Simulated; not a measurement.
**AlH− (doublet): one geometry, many settings at distance Al1–H2 = 1.917 Å**

What do other methods and options give for AlH− (doublet) at this geometry, and how long do they take?

Computed with an electronic-structure code, Gaussian basis. Level: the settings change from run to run.

19 further runs of the same task are left out: 11 that didn't finish, 8 set aside as unsound or not needed.

**1. The geometry**

The geometry derives from a PBE0/def2-TZVPD stationary point (not a proven minimum). One bond is set to the value named and the two fragments are kept rigid.

2 atoms, charge -1, spin multiplicity 2.

Atoms are counted from 1 here; the program's logs count them from 0.

Bond lengths: Al1–H2 1.917 Å.

Geometry (Å):

```xyz
2
charge -1, multiplicity 2
Al    0.0000    0.0000    0.0000
H     0.0000    0.0000    1.9170
```

**2. HF/aug-cc-pVDZ**

File in.yaml:

```yaml
crystal:
  periodic: [false, false, false]
  atoms:
    - {symbol: Al, position_ang: [0.000000, 0.000000, 0.000000]}
    - {symbol: H, position_ang: [0.000000, 0.000000, 1.917000]}
basis:
  gaussian: {orbitals: aug-cc-pVDZ, point_charges: [{charge: -0.50, position_ang: [4.799, 0.390, 0.036]}]}
total_charge: -1
magnetization: {spin_polarized: true, initial_magnetization: 1}
hamiltonian: {xc: hf}
output: {forces: true, orbitals: {seedname: orbitals}}
```

On the command line:

```sh
> dft run in.yaml --threads 1 --pin off --events-out ev --progress --plain --max-ram 2393MiB
```

What it wrote:

```text
Functional definition: HF
  name "HF"
  cite "Fock, Z. Phys. 61, 126 (1930) doi:10.1007/BF01340294"
  parent pbe
  exchange = exact_x
  correlation = 0
356 factors; integrals over basis functions are off by at most 5.0e-4 eV
mean field evaluation 1: about -6594.9282 eV, gradient 6.0e0 eV
mean field evaluation 2: about -6594.9286 eV, gradient 6.0e0 eV
mean field evaluation 4: about -6595.8574 eV, gradient 9.9e-1 eV
mean field evaluation 8: about -6595.9404 eV, gradient 7.3e-2 eV
mean field evaluation 16: about -6595.9418 eV, gradient 2.3e-5 eV
mean field evaluation 32: about -6595.7814 eV, gradient 4.0e-1 eV
mean field evaluation 64: about -6595.7222 eV, gradient 1.4e0 eV
mean field evaluation 96: about -6595.5196 eV, gradient 2.2e0 eV
mean field evaluation 128: about -6595.7349 eV, gradient 9.3e-1 eV
mean field evaluation 160: about -6595.7629 eV, gradient 3.4e-1 eV
mean field evaluation 192: about -6595.9402 eV, gradient 4.5e-2 eV
mean field evaluation 224: about -6595.7850 eV, gradient 3.3e-4 eV
mean field -6595.94175389 eV, -242.3963885656 hartree, gradient 4.9e-6 eV, S^2 0.791340; 5 other end points of the search recorded, 0 dependent functions left out
the calculation of the forces begins
reference -6595.94175389 eV, -242.3963885656 hartree; 8, 7 occupied and 28, 29 virtual orbitals, 356 factors
Total energy: -6595.94175389 eV, -242.3963885656 hartree
Atom 0 at     0.000000     0.000000     0.000000 Å, force    -0.145394    -0.011816     1.169996 eV/Å
Atom 1 at     0.000000     0.000000     1.917000 Å, force    -0.014105    -0.001146    -1.165558 eV/Å
Dipole moment:     0.272440     0.022140    -0.104616 e Å
```

Run time: 0.6 s. Hardware: 1 thread of Arm Neoverse V2, shared host.

From the report: ⟨S²⟩ of the determinant 0.791 (pure doublet: 0.75).

**3. BCCD/def2-SVPD**

File in.yaml:

```yaml
crystal:
  periodic: [false, false, false]
  atoms:
    - {symbol: Al, position_ang: [0.000000, 0.000000, 0.000000]}
    - {symbol: H, position_ang: [0.000000, 0.000000, 1.917000]}
basis:
  gaussian: {orbitals: def2-SVPD}
total_charge: -1
magnetization: {spin_polarized: true, initial_magnetization: 1}
hamiltonian: {xc: {name: PBE0}}
correlation: {method: bccd, electrons: outside_noble_gas}
scf: {omitted_lower_state_checks: [cluster_reference]}
output: {forces: true}
```

Launched as before.

What it wrote:

```text
Functional definition: PBE0
  name "PBE0"
  cite "Adamo & Barone, J. Chem. Phys. 110, 6158 (1999) doi:10.1063/1.478522"
  cite "Perdew, Burke & Ernzerhof, Phys. Rev. Lett. 77, 3865 (1996) doi:10.1103/PhysRevLett.77.3865"
  parent pbe
  parameter a = 0.25
  parameter kappa = 0.804
  parameter beta = 0.06672455060314922
  exchange = (1 - a)*pbe_x(kappa = kappa, mu = beta*pi^2/3) + a*exact_x
  correlation = pbe_c(beta = beta)
these checks for a lower state are left out or cut short: cluster_reference
291 factors; integrals over basis functions are off by at most 1.3e-3 eV
mean field evaluation 1: about -6605.8821 eV, gradient 4.8e0 eV
mean field evaluation 2: about -6605.8822 eV, gradient 4.8e0 eV
mean field evaluation 4: about -6606.1420 eV, gradient 4.1e-1 eV
mean field evaluation 8: about -6606.1449 eV, gradient 6.5e-3 eV
mean field evaluation 16: about -6606.1449 eV, gradient 3.4e-6 eV
mean field evaluation 32: about -6606.1256 eV, gradient 3.2e-1 eV
mean field -6606.14489799 eV, -242.7713471951 hartree, gradient 3.4e-6 eV, S^2 0.759488; 4 other end points of the search recorded, 0 dependent functions left out
5 core orbitals not correlated: weight in the atoms' cores, before any rotation towards them, 1.000 or more for the frozen orbitals, at most 0.000 for the correlated occupied ones
reference -6594.55463877 eV, -242.3454130250 hartree; 3, 2 occupied and 24, 25 virtual orbitals, 291 factors
second order -1.71214739 eV of doubles, -0.06118809 eV of singles
cycle   1  -2.14587167 eV  change   -3.7e-1 eV  update   6.7e-2
cycle   2  -2.32404529 eV  change   -1.8e-1 eV  update   2.9e-2
cycle   3  -2.34137637 eV  change   -1.7e-2 eV  update   1.1e-2
cycle   4  -2.34428797 eV  change   -2.9e-3 eV  update   3.6e-3
cycle   5  -2.34417245 eV  change    1.2e-4 eV  update   1.3e-3
cycle   6  -2.34396271 eV  change    2.1e-4 eV  update   5.1e-4
cycle   7  -2.34407107 eV  change   -1.1e-4 eV  update   2.3e-4
cycle   8  -2.34409278 eV  change   -2.2e-5 eV  update   9.5e-5
cycle   9  -2.34406023 eV  change    3.3e-5 eV  update   3.4e-5
cycle  10  -2.34406491 eV  change   -4.7e-6 eV  update   1.2e-5
cycle  11  -2.34406659 eV  change   -1.7e-6 eV  update   4.6e-6
cycle  12  -2.34406606 eV  change    5.3e-7 eV  update   1.8e-6
cycle  13  -2.34406530 eV  change    7.6e-7 eV  update   6.5e-7
cycle  14  -2.34406541 eV  change   -1.1e-7 eV  update   2.7e-7
the calculation of the forces begins
Total energy: -6596.89870418 eV, -242.4315558399 hartree
Atom 0 at     0.000000     0.000000     0.000000 Å, force    -0.000000     0.000000     1.065257 eV/Å
Atom 1 at     0.000000     0.000000     1.917000 Å, force     0.000000    -0.000000    -1.065257 eV/Å
Dipole moment:    -0.000000    -0.000000    -0.186481 e Å
Checks for a lower state left out: cluster_reference
```

It took 1.8 s on 1 thread of Arm Neoverse V2, shared host.

From the report: ⟨S²⟩ of the determinant 0.759 (pure doublet: 0.75); correlation -2.3441 eV; largest double amplitude 0.10.

**4. HF/cc-pVTZ-DK**

File in.yaml:

```yaml
crystal:
  periodic: [false, false, false]
  atoms:
    - {symbol: Al, position_ang: [0.000000, 0.000000, 0.000000]}
    - {symbol: H, position_ang: [0.000000, 0.000000, 1.917000]}
basis:
  gaussian: {orbitals: cc-pVTZ-DK}
total_charge: -1
magnetization: {spin_polarized: false, initial_magnetization: 1}
hamiltonian: {xc: hf}
scf: {lower_state_search: full}
output: {orbitals: {seedname: orbitals}}
```

The command is unchanged.

What it wrote:

```text
Functional definition: HF
  name "HF"
  cite "Fock, Z. Phys. 61, 126 (1930) doi:10.1007/BF01340294"
  parent pbe
  exchange = exact_x
  correlation = 0
409 factors; their error is unknown
mean field evaluation 1: about -6608.2155 eV, gradient 6.7e0 eV
mean field evaluation 2: about -6608.6130 eV, gradient 2.2e0 eV
mean field evaluation 4: about -6608.6571 eV, gradient 1.3e-1 eV
mean field evaluation 8: about -6608.8961 eV, gradient 1.3e-2 eV
mean field evaluation 16: about -6608.7991 eV, gradient 1.1e0 eV
mean field evaluation 32: about -6605.5137 eV, gradient 3.6e0 eV
mean field evaluation 64: about -6608.8961 eV, gradient 1.3e-5 eV
mean field -6608.89610744 eV, -242.8724522776 hartree, gradient 1.3e-5 eV, S^2 0.750000; 3 other end points of the search recorded, 0 dependent functions left out
reference -6608.89610744 eV, -242.8724522776 hartree; 8, 7 occupied and 40, 41 virtual orbitals, 409 factors
Total energy: -6608.89610744 eV, -242.8724522776 hartree
Relativity: scalar
```

Run time: 0.21 s. Hardware: 1 thread of Arm Neoverse V2, shared host.

**5. CCSDT(Q) on ROHF/6-31G**

File in.yaml:

```yaml
crystal:
  periodic: [false, false, false]
  atoms:
    - {symbol: Al, position_ang: [0.000000, 0.000000, 0.000000]}
    - {symbol: H, position_ang: [0.000000, 0.000000, 1.917000]}
basis:
  gaussian: {orbitals: 6-31G}
total_charge: -1
magnetization: {spin_polarized: false, initial_magnetization: 1}
correlation: {method: ccsdt_q, electrons: outside_noble_gas}
```

Same command.

What it wrote:

```text
Functional definition: HF
  name "HF"
  cite "Fock, Z. Phys. 61, 126 (1930) doi:10.1007/BF01340294"
  parent pbe
  exchange = exact_x
  correlation = 0
287 factors; integrals over basis functions are off by at most 5.7e-8 eV
mean field evaluation 1: about -6595.8687 eV, gradient 4.9e0 eV
mean field evaluation 2: about -6595.8704 eV, gradient 4.9e0 eV
mean field evaluation 4: about -6596.1937 eV, gradient 4.4e-1 eV
mean field evaluation 8: about -6596.1952 eV, gradient 3.9e-4 eV
mean field evaluation 16: about -6596.0220 eV, gradient 2.6e0 eV
mean field evaluation 32: about -6596.1920 eV, gradient 3.7e-1 eV
mean field evaluation 64: about -6596.1952 eV, gradient 9.2e-3 eV
mean field evaluation 96: about -6593.3321 eV, gradient 2.9e-3 eV
mean field -6596.19515601 eV, -242.4057009217 hartree, gradient 8.1e-6 eV, S^2 0.750000; 3 other end points of the search recorded, 0 dependent functions left out
determinant -6596.19515601 eV, -242.4057009217 hartree, with singles and doubles -6597.42475984 eV, -242.4508880289 hartree
determinant -6593.33209481 eV, -242.3004853633 hartree, with singles and doubles -6594.73880720 eV, -242.3521810899 hartree
5 core orbitals not correlated: weight in the atoms' cores, before any rotation towards them, 1.000 or more for the frozen orbitals, at most 0.000 for the correlated occupied ones
reference -6596.19515601 eV, -242.4057009217 hartree; 3, 2 occupied and 7, 8 virtual orbitals, 287 factors
second order -0.78962867 eV of doubles, -0.00997750 eV of singles
cycle   1  -1.05695024 eV  change   -2.6e-1 eV  update   6.1e-2
cycle   2  -1.23687409 eV  change   -1.8e-1 eV  update   3.0e-2
cycle   3  -1.24658579 eV  change   -9.7e-3 eV  update   6.5e-3
cycle   4  -1.24858187 eV  change   -2.0e-3 eV  update   1.7e-3
cycle   5  -1.24811138 eV  change    4.7e-4 eV  update   6.8e-4
cycle   6  -1.24803702 eV  change    7.4e-5 eV  update   3.2e-4
cycle   7  -1.24827358 eV  change   -2.4e-4 eV  update   1.4e-4
cycle   8  -1.24813075 eV  change    1.4e-4 eV  update   5.1e-5
cycle   9  -1.24817185 eV  change   -4.1e-5 eV  update   1.9e-5
cycle  10  -1.24816579 eV  change    6.1e-6 eV  update   7.9e-6
cycle  11  -1.24816723 eV  change   -1.4e-6 eV  update   2.4e-6
cycle  12  -1.24816737 eV  change   -1.4e-7 eV  update   8.4e-7
cycle  13  -1.24816746 eV  change   -9.1e-8 eV  update   3.0e-7
perturbative correction -0.00080701 eV, -0.0000296571 hartree
Total energy: -6597.44413048 eV, -242.4515998868 hartree
```

Run time: 0.99 s. Hardware: 1 thread of Arm Neoverse V2, shared host.

From the report: correlation -1.2490 eV; T1 0.018; largest double amplitude 0.09.

**6. MRCISD+Q(3,7)/def2-SVP**

File in.yaml:

```yaml
crystal:
  periodic: [false, false, false]
  atoms:
    - {symbol: Al, position_ang: [0.000000, 0.000000, 0.000000]}
    - {symbol: H, position_ang: [0.000000, 0.000000, 1.917000]}
basis:
  gaussian: {orbitals: def2-SVP}
total_charge: -1
magnetization: {spin_polarized: false, initial_magnetization: 1}
hamiltonian: {pseudopotentials: {relativity: scalar}}
correlation: {method: fic_mrcisd_q, electrons: outside_noble_gas, active_space: {window: {electrons: 3, orbitals: 7}, states: [{multiplicity: 2, weights: [0.5, 1, 1, 0.5]}]}}
scf: {lower_state_search: off}
```

Same command.

What it wrote:

```text
Functional definition: HF
  name "HF"
  cite "Fock, Z. Phys. 61, 126 (1930) doi:10.1007/BF01340294"
  parent pbe
  exchange = exact_x
  correlation = 0
these checks for a lower state are left out or cut short: stability, starts, cluster_reference, orbital_swaps, neighbouring_geometries, increment
331 factors; integrals over basis functions are off by at most 1.2e-7 eV
mean field evaluation 1: about -6604.9608 eV, gradient 6.0e0 eV
mean field evaluation 2: about -6604.9626 eV, gradient 6.0e0 eV
mean field evaluation 4: about -6605.2890 eV, gradient 4.5e-1 eV
mean field evaluation 8: about -6605.2914 eV, gradient 3.7e-4 eV
mean field -6605.29137538 eV, -242.7399808181 hartree, gradient 3.8e-6 eV, S^2 0.750000; 0 other end points of the search recorded, 0 dependent functions left out
reference -6605.29137538 eV, -242.7399808181 hartree; 8, 7 occupied and 15, 16 virtual orbitals, 331 factors
state -6605.97177225 eV, -242.7649849418 hartree
state -6605.94843319 eV, -242.7641272469 hartree
state -6602.99990751 eV, -242.6557709270 hartree
state -6602.97253104 eV, -242.6547648602 hartree
contracted CI cycle   1: correlation 0.00000000 eV, 0.0000000000 hartree, residual 7.64e0 eV
contracted CI cycle   2: correlation -1.26605972 eV, -0.0465268365 hartree, residual 1.54e0 eV
contracted CI cycle   3: correlation -1.33536085 eV, -0.0490736060 hartree, residual 5.35e-1 eV
contracted CI cycle   4: correlation -1.34388443 eV, -0.0493868417 hartree, residual 1.98e-1 eV
contracted CI cycle   5: correlation -1.34504680 eV, -0.0494295583 hartree, residual 7.18e-2 eV
contracted CI cycle   6: correlation -1.34519046 eV, -0.0494348376 hartree, residual 2.51e-2 eV
contracted CI cycle   7: correlation -1.34520871 eV, -0.0494355082 hartree, residual 8.54e-3 eV
contracted CI cycle   8: correlation -1.34521057 eV, -0.0494355767 hartree, residual 2.23e-3 eV
contracted CI cycle   9: correlation -1.34521072 eV, -0.0494355821 hartree, residual 6.47e-4 eV
state -6605.97177225 eV, -242.7649849418 hartree; corrected -6607.37696642 eV, -242.8166248751 hartree
contracted CI cycle   1: correlation 0.00000000 eV, 0.0000000000 hartree, residual 7.70e0 eV
contracted CI cycle   2: correlation -1.28876471 eV, -0.0473612297 hartree, residual 1.52e0 eV
contracted CI cycle   3: correlation -1.35664981 eV, -0.0498559610 hartree, residual 4.94e-1 eV
contracted CI cycle   4: correlation -1.36425733 eV, -0.0501355323 hartree, residual 1.84e-1 eV
contracted CI cycle   5: correlation -1.36523451 eV, -0.0501714427 hartree, residual 6.63e-2 eV
contracted CI cycle   6: correlation -1.36535794 eV, -0.0501759788 hartree, residual 2.29e-2 eV
contracted CI cycle   7: correlation -1.36537335 eV, -0.0501765452 hartree, residual 6.98e-3 eV
contracted CI cycle   8: correlation -1.36537459 eV, -0.0501765908 hartree, residual 1.99e-3 eV
contracted CI cycle   9: correlation -1.36537471 eV, -0.0501765951 hartree, residual 5.82e-4 eV
state -6605.94843319 eV, -242.7641272469 hartree; corrected -6607.37481160 eV, -242.8165456866 hartree
contracted CI cycle   1: correlation 0.00000000 eV, 0.0000000000 hartree, residual 7.41e0 eV
contracted CI cycle   2: correlation -1.35740695 eV, -0.0498837854 hartree, residual 1.82e0 eV
contracted CI cycle   3: correlation -1.49412454 eV, -0.0549080640 hartree, residual 8.50e-1 eV
contracted CI cycle   4: correlation -1.52457771 eV, -0.0560271974 hartree, residual 3.91e-1 eV
contracted CI cycle   5: correlation -1.52974272 eV, -0.0562170080 hartree, residual 1.55e-1 eV
contracted CI cycle   6: correlation -1.53059447 eV, -0.0562483092 hartree, residual 6.63e-2 eV
contracted CI cycle   7: correlation -1.53072017 eV, -0.0562529288 hartree, residual 1.79e-2 eV
contracted CI cycle   8: correlation -1.53073155 eV, -0.0562533467 hartree, residual 5.87e-3 eV
contracted CI cycle   9: correlation -1.53073273 eV, -0.0562533902 hartree, residual 1.88e-3 eV
contracted CI cycle  10: correlation -1.53073290 eV, -0.0562533967 hartree, residual 8.58e-4 eV
contracted CI cycle  11: correlation -1.53073295 eV, -0.0562533982 hartree, residual 4.65e-4 eV
state -6602.99990751 eV, -242.6557709270 hartree; corrected -6604.68436520 eV, -242.7176736053 hartree
contracted CI cycle   1: correlation 0.00000000 eV, 0.0000000000 hartree, residual 7.47e0 eV
contracted CI cycle   2: correlation -1.38729552 eV, -0.0509821701 hartree, residual 1.81e0 eV
contracted CI cycle   3: correlation -1.52452246 eV, -0.0560251672 hartree, residual 8.65e-1 eV
contracted CI cycle   4: correlation -1.55591177 eV, -0.0571787030 hartree, residual 3.89e-1 eV
contracted CI cycle   5: correlation -1.56123697 eV, -0.0573744005 hartree, residual 1.56e-1 eV
contracted CI cycle   6: correlation -1.56209504 eV, -0.0574059338 hartree, residual 6.66e-2 eV
contracted CI cycle   7: correlation -1.56222011 eV, -0.0574105303 hartree, residual 1.78e-2 eV
contracted CI cycle   8: correlation -1.56223119 eV, -0.0574109375 hartree, residual 5.82e-3 eV
contracted CI cycle   9: correlation -1.56223220 eV, -0.0574109743 hartree, residual 1.55e-3 eV
contracted CI cycle  10: correlation -1.56223227 eV, -0.0574109771 hartree, residual 4.36e-4 eV
state -6602.97253104 eV, -242.6547648602 hartree; corrected -6604.69312660 eV, -242.7179955806 hartree
Total energy: -6606.03140777 eV, -242.7671765066 hartree
Relativity: scalar
Checks for a lower state left out: stability, starts, cluster_reference, orbital_swaps, neighbouring_geometries, increment
```

Run time: 1.6 s. Hardware: 1 thread of Arm Neoverse V2, shared host.

From the report: 75 determinants; active occupations (of the averaged states) 1.46, 0.76, 0.75, 0.02, 0.01, 0.01, 0.01.

**7. CCSD on UHF/x2c-TZVPPall**

File in.yaml:

```yaml
crystal:
  periodic: [false, false, false]
  atoms:
    - {symbol: Al, position_ang: [0.000000, 0.000000, 0.000000]}
    - {symbol: H, position_ang: [0.000000, 0.000000, 1.917000]}
basis:
  gaussian: {orbitals: x2c-TZVPPall}
total_charge: -1
magnetization: {spin_polarized: true, initial_magnetization: 1}
correlation: {method: ccsd, electrons: outside_noble_gas}
accuracy: high
output: {forces: true}
```

Same command.

What it wrote:

```text
Functional definition: HF
  name "HF"
  cite "Fock, Z. Phys. 61, 126 (1930) doi:10.1007/BF01340294"
  parent pbe
  exchange = exact_x
  correlation = 0
701 factors; integrals over basis functions are off by at most 3.8e-9 eV
mean field evaluation 1: about -6608.3551 eV, gradient 5.5e0 eV
mean field evaluation 2: about -6608.3563 eV, gradient 5.5e0 eV
mean field evaluation 4: about -6608.8726 eV, gradient 9.4e-1 eV
mean field evaluation 8: about -6608.8936 eV, gradient 1.1e-3 eV
mean field evaluation 16: about -6608.8905 eV, gradient 3.8e-1 eV
mean field evaluation 32: about -6608.8963 eV, gradient 2.5e-8 eV
mean field evaluation 64: about -6608.8936 eV, gradient 4.6e-2 eV
mean field evaluation 96: about -6608.8900 eV, gradient 5.3e-1 eV
mean field evaluation 128: about -6608.8936 eV, gradient 5.2e-4 eV
mean field evaluation 160: about -6607.1165 eV, gradient 4.3e-3 eV
mean field evaluation 192: about -6606.1098 eV, gradient 9.0e-1 eV
mean field evaluation 224: about -6605.9785 eV, gradient 1.8e-3 eV
mean field evaluation 256: about -6607.0325 eV, gradient 1.6e0 eV
mean field evaluation 288: about -6606.1661 eV, gradient 1.2e-1 eV
mean field evaluation 320: about -6605.9681 eV, gradient 4.5e-2 eV
mean field evaluation 352: about -6607.1165 eV, gradient 1.8e-2 eV
mean field evaluation 384: about -6607.0495 eV, gradient 1.8e-3 eV
mean field evaluation 416: about -6606.1670 eV, gradient 7.8e-4 eV
mean field -6608.89632634 eV, -242.8724603223 hartree, gradient 6.5e-8 eV, S^2 0.855199; 13 other end points of the search recorded, 0 dependent functions left out
determinant -6608.89632634 eV, -242.8724603223 hartree, with singles and doubles -6611.46871073 eV, -242.9669937050 hartree
determinant -6607.11648324 eV, -242.8070522946 hartree, with singles and doubles -6609.45653777 eV, -242.8930477125 hartree
determinant -6607.04948683 eV, -242.8045902219 hartree, with singles and doubles -6609.28281624 eV, -242.8866635642 hartree
determinant -6606.16704781 eV, -242.7721611862 hartree, with singles and doubles -6608.77661094 eV, -242.8680608624 hartree
determinant -6605.97846982 eV, -242.7652310730 hartree, with singles and doubles -6608.67503981 eV, -242.8643281922 hartree
determinant -6605.96818651 eV, -242.7648531684 hartree, with singles and doubles -6608.70002756 eV, -242.8652464750 hartree
determinant -6608.89361318 eV, -242.8723606153 hartree, with singles and doubles -6611.47507869 eV, -242.9672277232 hartree
determinant -6608.89632634 eV, -242.8724603223 hartree, with singles and doubles -6611.40629269 eV, -242.9646998841 hartree
determinant -6608.89361318 eV, -242.8723606153 hartree, with singles and doubles -6611.40879491 eV, -242.9647918391 hartree
5 core orbitals not correlated: weight in the atoms' cores, before any rotation towards them, 1.000 or more for the frozen orbitals, at most 0.000 for the correlated occupied ones
reference -6608.89361318 eV, -242.8723606153 hartree; 3, 2 occupied and 48, 49 virtual orbitals, 701 factors
second order -1.89574210 eV of doubles, -0.00000000 eV of singles
cycle   1  -2.51518200 eV  change   -2.7e-7 eV  update   3.0e-6
cycle   2  -2.51518182 eV  change    1.8e-7 eV  update   2.5e-6
cycle   3  -2.51518196 eV  change   -1.3e-7 eV  update   1.2e-6
cycle   4  -2.51518194 eV  change    2.0e-8 eV  update   5.4e-7
cycle   5  -2.51518192 eV  change    1.1e-8 eV  update   1.6e-7
cycle   6  -2.51518192 eV  change    7.2e-9 eV  update   7.8e-8
cycle   7  -2.51518194 eV  change   -2.2e-8 eV  update   4.1e-8
cycle   8  -2.51518194 eV  change    3.2e-9 eV  update   2.6e-8
cycle   9  -2.51518189 eV  change    4.4e-8 eV  update   1.0e-7
cycle  10  -2.51518190 eV  change   -5.8e-9 eV  update   4.3e-8
cycle  11  -2.51518190 eV  change   -4.9e-9 eV  update   1.6e-8
cycle  12  -2.51518191 eV  change   -4.0e-9 eV  update   5.7e-9
cycle  13  -2.51518191 eV  change  -2.5e-10 eV  update   2.1e-9
cycle  14  -2.51518191 eV  change   5.6e-10 eV  update  8.9e-10
cycle  15  -2.51518191 eV  change   4.6e-10 eV  update  3.5e-10
cycle  16  -2.51518190 eV  change   1.6e-10 eV  update  1.4e-10
the calculation of the forces begins
Total energy: -6611.40879508 eV, -242.9647918455 hartree
Relativity: scalar
Atom 0 at     0.000000     0.000000     0.000000 Å, force    -0.000000    -0.000000     1.057482 eV/Å
Atom 1 at     0.000000     0.000000     1.917000 Å, force     0.000000     0.000000    -1.057482 eV/Å
Dipole moment:    -0.000000     0.000000    -0.145803 e Å
```

Wall time 8.5 s (1 thread of Arm Neoverse V2, shared host); peak memory 0.25 GiB.

From the report: ⟨S²⟩ of the determinant 0.781 (pure doublet: 0.75); correlation -2.5152 eV; T1 0.025; largest double amplitude 0.08.

(Continued in part 2 of 2.)
